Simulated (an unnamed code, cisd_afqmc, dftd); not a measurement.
Species: C3H3N, charge 0, singlet. C3H3N (SMILES N#CC=C).
B3LYP-D3(BJ)/def2-TZVP minimum from the unnamed code:
```xyz
7

C     -0.1624    -1.6316     0.0047
C      0.5687    -0.5193    -0.0022
C     -0.0050     0.7858    -0.0018
H     -1.2435    -1.6002     0.0112
H      0.3125    -2.6029     0.0041
H      1.6516    -0.5573    -0.0087
N     -0.4469     1.8501    -0.0016
```

Quantity: enthalpy of formation at 298 K (by atomisation, with harmonic B3LYP-D3(BJ) thermal terms and the atoms' measured values of the G2/97 table; no spin-orbit terms), in kcal/mol. UHF or UKS for unpaired electrons; spin-orbit terms are left out. Cores are frozen in correlated methods. Rows without X2C or -DK are non-relativistic. AFQMC is phaseless with a CISD trial state; ± is one standard error, without the phaseless bias. Outlying blocks are dropped, and bars are widened where a walk drifts. Over all cases where full CI ran beside it in this data, AFQMC minus full CI had a median of +0.1 mEh and passed +0.4 mEh in a tenth of the cases. CBS(X,Y): correlation extrapolated as X^-3, Hartree-Fock from the larger set. A bracket is a step between two methods taken in the basis named. Functionals run without relativity, which enters their misses. '+ core + X2C': CCSD(T) terms for core correlation (cc-pwCVTZ) and scalar relativity (cc-pVTZ-DK). For partners of very few electrons the exact lower level stands in for a higher one. The restricted determinant of C3H3N (C=CC#N, singlet) is unstable towards broken spin symmetry in at least one set run.

Measured: 43.2 kcal/mol, 180.7 kJ/mol (G2/97 table in ASE (Curtiss et al.)); atomic spin-orbit terms, which the calculations lack, would raise the computed values.

| level | program | enthalpy of formation at 298 K (kcal/mol) | error against that value |
|---|---|---|---|
| HF/cc-pVQZ | unnamed code | 271.7 | 228.5 |
| r2SCAN-D4/def2-TZVPD | unnamed code + dftd4 | 46.5 | 3.3 |
| B3LYP-D3(BJ)/def2-TZVPD | unnamed code + dftd3 | 41.7 | -1.5 |
| MP2/cc-pVDZ | unnamed code | 88.6 | 45.4 |
| CCSD/cc-pVQZ | unnamed code | 74.0 | 30.8 |
| CCSD/CBS(cc-pVTZ,cc-pVQZ) | unnamed code | 66.5 | 23.3 |
| CCSD(T)/cc-pVTZ | unnamed code | 69.3 | 26.1 |
| CCSDT(Q)/cc-pVDZ | unnamed code | 108.3 | 65.1 |
| AFQMC/CISD/cc-pVTZ | cisd_afqmc | 69.8 ± 0.3 | 26.6 |
| CCSD(T)/CBS(cc-pVTZ,cc-pVQZ) + [CCSDT(Q) - CCSD(T)]/cc-pVDZ + core + X2C | unnamed code | 44.1 | 0.9 |
